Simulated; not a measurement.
In the unnamed program at the PBEsol level (PAW), CdTe in the zinc blende structure (F-43m) relaxes to a = 6.489 Å. Te has 4 nearest neighbours from 2.81 Å (tetrahedral); Cd has 4 nearest neighbours from 2.81 Å (tetrahedral). Its formation energy from the elements is -0.38 eV/atom, with no fitted shifts.

It is gapped at this level: 0.65 eV (direct). The valence maximum lies at Γ and the conduction minimum at Γ. HSE06 on the same cell gives 1.62 eV. Gap from PBEsol with spin–orbit coupling: 0.38 eV. Electrons at the band edge weigh 0.055 mₑ (isotropic).

An equation-of-state fit gives a bulk modulus of 41.4 GPa. The relaxed-ion elastic constants in GPa are C11 = 52.9, C12 = 35.7, C44 = 19.8. The elastic constants imply a Debye temperature near 161 K. Perturbation theory gives ε∞ = 9.06. Born charges are Te -2.19, Cd +2.19 e.

Measured, for comparison: gap (eV) 1.63 [direct; static lattice; as given in Anna Miglio, Véronique Brousseau-Couture, Emile Godbout et al., npj Computational Materials (2020), arXiv:2011.12765] against 0.65 (0.38 with spin–orbit coupling); HSE06 1.62; a (Å) 6.480 [room temperature; as given in M J Lucero, T M Henderson, G E Scuseria, Journal of Physics Condensed Matter (2012), arXiv:1111.4515] against 6.489; B₀ (GPa) 43.7 [room temperature; as given in arXiv:2303.01780] against 41.4. The calculation is for a static lattice.

The PBEsol relaxation kept the symmetry of its start. The references are the lowest solids computed at this level, not always the standard phases. Scalar-relativistic: spin–orbit coupling is off unless named, which matters more the heavier the elements.

Potentials: the later of the program's two PAW sets.
